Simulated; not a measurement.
# [NH4]+ (ammonium): a chain of runs

We compute a series of 42 runs (HF/STO-3G, UHF/STO-3G, HF/3-21G, UHF/3-21G, HF/6-31G*, UHF/6-31G*, B3LYP/6-31G*, UB3LYP/6-31G*, and more) of H4N. 

The calculation is run with an electronic-structure code.

**What is known from experiment.**

The rotational data for the gas-phase ion belong to the deuterated isotopologue $\mathrm{NH_3D^+}$, a prolate symmetric top. Its ground-state constant is $B_0 = 131412.1315 \pm 0.013$ MHz ($1\sigma$), from millimetre-wave action spectroscopy of ions in a 4 K trap, fitted together with earlier ro-vibrational data [2]. The $J_K = 1_0$–$0_0$ frequency, equal to $2B_0 - 4D_J$, is $262817 \pm 6$ MHz ($3\sigma$), derived from infrared laser spectra, in a discharge, of the isotopologue's $\nu_4$ band, which is an N–H stretch and not the bend that carries this label in $\mathrm{NH_4^+}$ [1]. Zero-point motion places $B_0$ slightly below the equilibrium constant.

The vibrational values come from infrared spectra of ions in ices. The $\nu_4$ bend lies near 1450 cm$^{-1}$ in unphotolysed HNCO/NH$_3$ ice warmed to 120 K [4], near 1475 cm$^{-1}$ in photolysed H$_2$O/CO$_2$/NH$_3$/O$_2$ ices at 160 K [4], and near 1490 cm$^{-1}$ in ion-irradiated H$_2$O:NH$_3$:CO ice at 13 K [3]. Differences in matrix, counterion and temperature may explain the spread. A broad feature at 3000 cm$^{-1}$ in the HNCO/NH$_3$ ice is assigned to $\nu_1$, following earlier literature, and blends with overtones and combinations [4]. That stretch is infrared-inactive in the free tetrahedral ion, so the feature is a doubtful measure of its frequency.

Sources

[1] "Improved determination of the 1(0)-0(0) rotational frequency of NH3D+ from the high resolution spectrum of the v4 infrared band" (2013, arXiv:1306.3792)
[2] "Laboratory rotational ground state transitions of NH$_3$D$^+$ and CF$^+$" (2016, arXiv:1607.02369)
[3] "Radiolysis of ammonia-containing ices by energetic, heavy and highly charged ions inside dense astrophysical environments" (2009, arXiv:0910.3595)
[4] "Origin of the 6.85 micron band near young stellar objects: The ammonium ion (NH4+) revisited" (2002, arXiv:astro-ph/0212230)

This is context; the session makes no direct comparison.

## (1) The structure to begin with

[NH4]+: 5 atoms, total charge +1, spin state singlet. As SMILES, `[NH4+]`. The coordinates come from a PBE0-D4/def2-TZVP relaxation. The run starts from this shape.

Bond lengths: N1–H2 1.024 Å, N1–H3 1.024 Å, N1–H4 1.024 Å, N1–H5 1.024 Å. Angles: H2–N1–H3 109.5°, H2–N1–H4 109.5°, H2–N1–H5 109.5°, H3–N1–H4 109.5°, H3–N1–H5 109.5°, H4–N1–H5 109.5°.

## (2) A geometry optimisation at HF/STO-3G (paw set gaussian, start density atoms) (run 1)

input.yaml reads:

```yaml
crystal:
  periodic: [false, false, false]
  atoms:
    - {symbol: N, position_ang: [0.000010, 0.000010, -0.000000]}
    - {symbol: H, position_ang: [0.453330, -0.447860, 0.801010]}
    - {symbol: H, position_ang: [-0.972430, 0.216180, 0.235210]}
    - {symbol: H, position_ang: [0.023940, -0.633460, -0.803650]}
    - {symbol: H, position_ang: [0.495160, 0.865130, -0.232580]}
basis:
  gaussian: {orbitals: STO-3G}
total_charge: 1
hamiltonian: {xc: hf}
relax: {f_tol: 0.002}
output: {orbitals: {seedname: orbitals}}
```

Launch:

```console
$ dft run input.yaml --threads 1 --pin off --max-ram 3480MiB --events-out events.jsonl --progress --plain --runs-dir runs
```

The log of the run:

```text
Warning: RAYON_NUM_THREADS=1 ignored (pool sized by the plan → 1); use --threads N
The last accepted step is kept in runs//last_step.txt (removed where the run ends without a failure and the disk answers)
[... 31 lines left out ...]
Total energy: -1520.26872719 eV, -55.8688452492 hartree
[... 5 lines left out ...]
Dipole moment:    -0.000001    -0.000001    -0.000000 e Å
```

It took 0.72 s on 1 thread of Arm Neoverse V2, shared host.

Steps, from the record of the run:

| step | energy from the first frame kept (eV) | largest force (eV/Å) |
| --- | --- | --- |
| 1 | 0.0000 | 1.1130 |
| 2 | -0.0434 | 0.0188 |
| 3 | -0.0434 | 0.0005 |

After the run. Bond lengths: N1–H2 1.043 Å, N1–H3 1.043 Å, N1–H4 1.043 Å, N1–H5 1.043 Å. Angles: H2–N1–H3 109.5°, H2–N1–H4 109.5°, H2–N1–H5 109.5°, H3–N1–H4 109.5°, H3–N1–H5 109.5°, H4–N1–H5 109.5°.

## (3) The harmonic vibrations at HF/STO-3G (paw set gaussian, start density atoms) (run 2)

run.yaml reads:

```yaml
crystal:
  periodic: [false, false, false]
  atoms:
    - {symbol: "N", position_ang: [0.000003, 0.000001, -0.000002]}
    - {symbol: H, position_ang: [0.462128, -0.456516, 0.816555]}
    - {symbol: H, position_ang: [-0.991301, 0.220357, 0.239775]}
    - {symbol: H, position_ang: [0.024397, -0.645727, -0.819253]}
    - {symbol: H, position_ang: [0.504783, 0.881885, -0.237085]}
basis:
  gaussian:
    orbitals: STO-3G
total_charge: 1
hamiltonian:
  xc: hf
phonons:
  temperatures:
    t_min: 298.15
    t_max: 298.15
    t_step: 1
```

Launch:

```console
$ dft run run.yaml --threads 1 --pin off --max-ram 3480MiB --events-out events.jsonl --progress --plain --runs-dir runs
```

The log of the run:

```text
Warning: RAYON_NUM_THREADS=1 ignored (pool sized by the plan → 1); use --threads N
[... 65 lines left out ...]
Total energy: -1520.26872719 eV, -55.8688452492 hartree
[... 5 lines left out ...]
Dipole moment:     0.000000    -0.000001    -0.000000 e Å
Vibrations: 1686.06 1686.07 1686.08 1928.15 1928.16 3785.68 3997.37 3997.40 3997.42 cm⁻¹, zero-point energy 1.530734 eV
```

It took 0.36 s on 1 thread of Arm Neoverse V2, shared host.

Runs 3 to 15 aren't shown in full; the table further down has their settings and results.

## (4) Doublet [NH4]2+: a geometry optimisation at UB3LYP/6-31G(d) (Cartesian functions, paw set gaussian, start density atoms) (run 16)

molecule.yaml reads:

```yaml
crystal:
  periodic: [false, false, false]
  atoms:
    - symbol: "N"
      position_ang: [0.000003, 0.000001, -0.000002]
    - symbol: H
      position_ang: [0.455926, -0.450390, 0.805597]
    - symbol: H
      position_ang: [-0.977997, 0.217401, 0.236557]
    - symbol: H
      position_ang: [0.024070, -0.637062, -0.808258]
    - symbol: H
      position_ang: [0.498009, 0.870051, -0.233904]
basis:
  gaussian: {orbitals: "6-31G*"}
total_charge: 2
magnetization: {spin_polarized: true, initial_magnetization: 1}
hamiltonian: {xc: {name: B3LYP}}
relax: {}
```

Launch:

```console
$ dft run molecule.yaml --threads 1 --pin off --max-ram 3480MiB --events-out events.jsonl --progress --plain --runs-dir runs
```

The log of the run:

```text
Warning: RAYON_NUM_THREADS=1 ignored (pool sized by the plan → 1); use --threads N
The last accepted step is kept in runs//last_step.txt (removed where the run ends without a failure and the disk answers)
[... 17 lines left out ...]
WARN: the results are in doubt because the forces break the atoms' symmetry
[... 30 lines left out ...]
Total energy: -1523.84312305 eV, -56.0002018742 hartree
[... 5 lines left out ...]
Dipole moment:     0.000001    -0.000002    -0.000000 e Å
```

Wall time 3.6 s (1 thread of Arm Neoverse V2, shared host).

The path in brief:

| step | energy from the first frame kept (eV) | largest force (eV/Å) |
| --- | --- | --- |
| 1 | 0.0000 | 4.9425 |
| 2 | -1.8400 | 1.2944 |
| 3 | -2.2407 | 0.5144 |
| 4 | -2.2613 | 0.1892 |
| 5 | -2.2645 | 0.0088 |

After the run. Bond lengths: N1–H2 1.126 Å, N1–H3 1.126 Å, N1–H4 1.126 Å, N1–H5 1.126 Å. Angles: H2–N1–H3 95.1°, H2–N1–H4 95.1°, H2–N1–H5 145.3°, H3–N1–H4 145.3°, H3–N1–H5 95.1°, H4–N1–H5 95.1°.

Runs 17 to 41 aren't shown in full; the table further down has their settings and results.

## (5) Doublet [NH4]2+: a structure relaxation at UCCSD(T)/cc-pVDZ (paw set gaussian, start density atoms) (run 42)

in.yaml reads:

```yaml
crystal:
  periodic: [false, false, false]
  atoms:
    - {symbol: N, position_ang: [0.000003, 0.000002, -0.000002]}
    - {symbol: H, position_ang: [0.456874, -0.451328, 0.807272]}
    - {symbol: H, position_ang: [-0.980031, 0.217853, 0.237049]}
    - {symbol: H, position_ang: [0.024120, -0.638388, -0.809939]}
    - {symbol: H, position_ang: [0.499044, 0.871861, -0.234391]}
basis:
  gaussian:
    orbitals: cc-pVDZ
total_charge: 2
magnetization:
  spin_polarized: true
  initial_magnetization: 1
correlation:
  method: ccsd_t
accuracy: high
scf:
  omitted_lower_state_checks: [cluster_reference]
relax: {}
```

Launch:

```console
$ dft run in.yaml --threads 1 --pin off --max-ram 3480MiB --events-out events.jsonl --progress --plain --runs-dir runs
```

The log of the run:

```text
Warning: RAYON_NUM_THREADS=1 ignored (pool sized by the plan → 1); use --threads N
The last accepted step is kept in runs//last_step.txt (removed where the run ends without a failure and the disk answers)
[... 235 lines left out ...]
1 core orbitals not correlated: weight in the atoms' cores, before any rotation towards them, 1.000 or more for the frozen orbitals, at most 0.000 for the correlated occupied ones
[... 297 lines left out ...]
1 core orbitals not correlated: weight in the atoms' cores, before any rotation towards them, 1.000 or more for the frozen orbitals, at most 0.000 for the correlated occupied ones
[... 251 lines left out ...]
Dipole moment:     0.000101     0.000002    -0.000203 e Å
Checks for a lower state left out: cluster_reference
```

It took 68 s on 1 thread of Arm Neoverse V2, shared host; peak memory 0.18 GiB.

Step by step:

```csv
step,energy from the first frame kept (eV),largest force (eV/Å)
1,0.0000,10.8420
2,-1.4880,4.6138
3,-1.7515,1.0220
4,-1.8428,0.7379
5,-1.8887,0.4022
6,-1.8991,0.0800
7,-1.8997,0.0314
8,-1.8998,0.0047
9,-1.8998,0.0040
10,-1.8999,0.0588
11,-1.9000,0.0556
12,-1.9001,0.0454
13,-1.9129,0.8721
14,-2.0187,1.1834
15,-2.0538,1.3438
16,-2.1703,1.7732
17,-2.2151,0.4965
18,-2.2830,0.8850
19,-2.3242,0.8775
20,-2.3479,0.5279
21,-2.3631,0.0583
22,-2.3632,0.0340
23,-2.3633,0.0027
```

After the run. Bond lengths: N1–H2 1.124 Å, N1–H3 1.124 Å, N1–H4 1.124 Å, N1–H5 1.124 Å. Angles: H2–N1–H3 94.4°, H2–N1–H4 94.3°, H2–N1–H5 148.0°, H3–N1–H4 148.0°, H3–N1–H5 94.4°, H4–N1–H5 94.3°.

## (6) Overview of the runs

| run | level | task | walk f tol | partner | energy (Eh) | wall time |
| --- | --- | --- | --- | --- | --- | --- |
| 1 | HF/STO-3G (paw set gaussian, start density atoms) | optimise | 0.002 | base | -55.868845 | 0.72 s |
| 2 | HF/STO-3G (paw set gaussian, start density atoms) | frequencies | – | base | -55.868845 | 0.36 s |
| 3 | UHF/STO-3G (paw set gaussian, start density atoms) | energy | – | cation | -54.923783 | 0.08 s |
| 4 | UHF/STO-3G (paw set gaussian, start density atoms) | optimise | – | cation | -55.004462 | 0.48 s |
| 5 | HF/3-21G (paw set gaussian, start density atoms) | optimise | 0.002 | base | -56.233849 | 0.28 s |
| 6 | HF/3-21G (paw set gaussian, start density atoms) | frequencies | – | base | -56.233849 | 0.42 s |
| 7 | UHF/3-21G (paw set gaussian, start density atoms) | energy | – | cation | -55.287499 | 0.18 s |
| 8 | UHF/3-21G (paw set gaussian, start density atoms) | optimise | – | cation | not converged | 9.3 s |
| 9 | HF/6-31G* (Cartesian functions, paw set gaussian, start density atoms) | optimise | 0.002 | base | -56.530773 | 0.48 s |
| 10 | HF/6-31G* (Cartesian functions, paw set gaussian, start density atoms) | frequencies | – | base | -56.530773 | 0.76 s |
| 11 | UHF/6-31G* (Cartesian functions, paw set gaussian, start density atoms) | energy | – | cation | -55.583825 | 0.16 s |
| 12 | UHF/6-31G* (Cartesian functions, paw set gaussian, start density atoms) | optimise | – | cation | not converged | 13 s |
| 13 | B3LYP/6-31G* (Cartesian functions, paw set gaussian, start density atoms) | optimise | 0.002 | base | -56.893892 | 1.3 s |
| 14 | B3LYP/6-31G* (Cartesian functions, paw set gaussian, start density atoms) | frequencies | – | base | -56.893892 | 2.3 s |
| 15 | UB3LYP/6-31G* (Cartesian functions, paw set gaussian, start density atoms) | energy | – | cation | -55.916985 | 1.1 s |
| 16 | UB3LYP/6-31G* (Cartesian functions, paw set gaussian, start density atoms) | optimise | – | cation | -56.000202 | 3.6 s |
| 17 | PBE/def2-SVP (paw set gaussian, start density atoms) | optimise | 0.002 | base | -56.779196 | 1.7 s |
| 18 | PBE/def2-SVP (paw set gaussian, start density atoms) | frequencies | – | base | -56.779196 | 2.5 s |
| 19 | UPBE/def2-SVP (paw set gaussian, start density atoms) | energy | – | cation | -55.815252 | 3.6 s |
| 20 | UPBE/def2-SVP (paw set gaussian, start density atoms) | optimise | – | cation | -55.900626 | 6.3 s |
| 21 | MP2/6-31G* (Cartesian functions, paw set gaussian, start density atoms) | optimise | 0.002 | base | -56.700295 | 0.46 s |
| 22 | MP2/6-31G* (Cartesian functions, paw set gaussian, start density atoms) | frequencies | – | base | -56.700295 | 0.94 s |
| 23 | UMP2/6-31G* (Cartesian functions, paw set gaussian, start density atoms) | energy | – | cation | -55.725512 | 0.18 s |
| 24 | UMP2/6-31G* (Cartesian functions, paw set gaussian, start density atoms) | optimise | – | cation | not converged | 16 s |
| 25 | wB97M-V/def2-TZVPD (paw set gaussian, start density atoms) | optimise | 0.002 | base | -56.883248 | 2.3 s |
| 26 | wB97M-V/def2-TZVPD (paw set gaussian, start density atoms) | frequencies | – | base | -56.883248 | 46 s |
| 27 | CCSD(T)/def2-TZVP (paw set gaussian, start density atoms) | optimise | 0.002 | base | -56.804075 | 20 s |
| 28 | CCSD(T)/def2-TZVP (paw set gaussian, start density atoms) | frequencies | – | base | -56.804075 | 51 s |
| 29 | MP2/aug-cc-pVDZ (paw set gaussian, start density atoms) | optimise | 0.002 | base | -56.739780 | 2 s |
| 30 | MP2/aug-cc-pVDZ (paw set gaussian, start density atoms) | frequencies | – | base | -56.739780 | 14 s |
| 31 | UMP2/aug-cc-pVDZ (paw set gaussian, start density atoms) | energy | – | cation | -55.762061 | 1.6 s |
| 32 | UMP2/aug-cc-pVDZ (paw set gaussian, start density atoms) | optimise | – | cation | not converged | 69 s |
| 33 | HF/cc-pVTZ (paw set gaussian, start density atoms) | optimise | 0.002 | base | -56.564718 | 2 s |
| 34 | HF/cc-pVTZ (paw set gaussian, start density atoms) | frequencies | – | base | -56.564718 | 2.7 s |
| 35 | UHF/cc-pVTZ (paw set gaussian, start density atoms) | energy | – | cation | -55.622838 | 2 s |
| 36 | UHF/cc-pVTZ (paw set gaussian, start density atoms) | optimise | – | cation | -55.701796 | 4.8 s |
| 37 | BLYP/cc-pVTZ (paw set gaussian, start density atoms) | optimise | 0.002 | base | -56.895575 | 3.6 s |
| 38 | BLYP/cc-pVTZ (paw set gaussian, start density atoms) | frequencies | – | base | -56.895575 | 5.7 s |
| 39 | CCSD(T)/cc-pVDZ (paw set gaussian, start density atoms) | optimise | 0.002 | base | -56.752667 | 4.5 s |
| 40 | CCSD(T)/cc-pVDZ (paw set gaussian, start density atoms) | frequencies | – | base | -56.752667 | 33 s |
| 41 | UCCSD(T)/cc-pVDZ (paw set gaussian, start density atoms) | energy | – | cation | -55.780498 | 1.4 s |
| 42 | UCCSD(T)/cc-pVDZ (paw set gaussian, start density atoms) | optimise | – | cation | -55.867347 | 68 s |

## (7) Outcome

| quantity | value |
| --- | --- |
| doublet [NH4]2+, run 42: total energy at the end | -55.86735 Eh |
| doublet [NH4]2+, run 42: correlation energy (1 core orbital frozen) | -174.0 mEh |
| doublet [NH4]2+, run 42: (T) correction | -3.21 mEh |
| doublet [NH4]2+, run 42: ⟨S²⟩ of the reference determinant | 0.755 |
| doublet [NH4]2+, run 42: T1 diagnostic | 0.006 |
| vertical ionisation energy (to the doublet dication), B3LYP/6-31G* | 26.583 eV |
| vertical ionisation energy (to the doublet dication), PBE/def2-SVP | 26.230 eV |
| vertical ionisation energy (to the doublet dication), MP2/6-31G* | 26.525 eV |
| vertical ionisation energy (to the doublet dication), MP2/aug-cc-pVDZ | 26.605 eV |
| vertical ionisation energy (to the doublet dication), HF/cc-pVTZ | 25.630 eV |
| vertical ionisation energy (to the doublet dication), CCSD(T)/cc-pVDZ | 26.454 eV |
| adiabatic ionisation energy (to the doublet dication, no zero-point term), HF/cc-pVTZ | 23.481 eV |
| adiabatic ionisation energy (to the doublet dication, no zero-point term), CCSD(T)/cc-pVDZ | 24.091 eV |

At B3LYP/6-31G*: removing an electron at fixed nuclei costs 26.58 eV (613 kcal/mol). At PBE/def2-SVP: the vertical ionisation energy comes to 26.23 eV (2531 kJ/mol). At MP2/6-31G*: removing an electron at fixed nuclei costs 26.53 eV (2559 kJ/mol). At MP2/aug-cc-pVDZ: the vertical ionisation energy comes to 26.61 eV (614 kcal/mol). At HF/cc-pVTZ: the vertical ionisation energy comes to 25.63 eV (2473 kJ/mol). At CCSD(T)/cc-pVDZ: the vertical ionisation energy comes to 26.45 eV (610 kcal/mol). Totals of different functionals can't be ranked against each other. In runs 1, 2, 3, 4 the basis is minimal, so the values are rough. All runs together took 6.7 min, the longest 69 s. 4 of the 42 runs did not end normally.
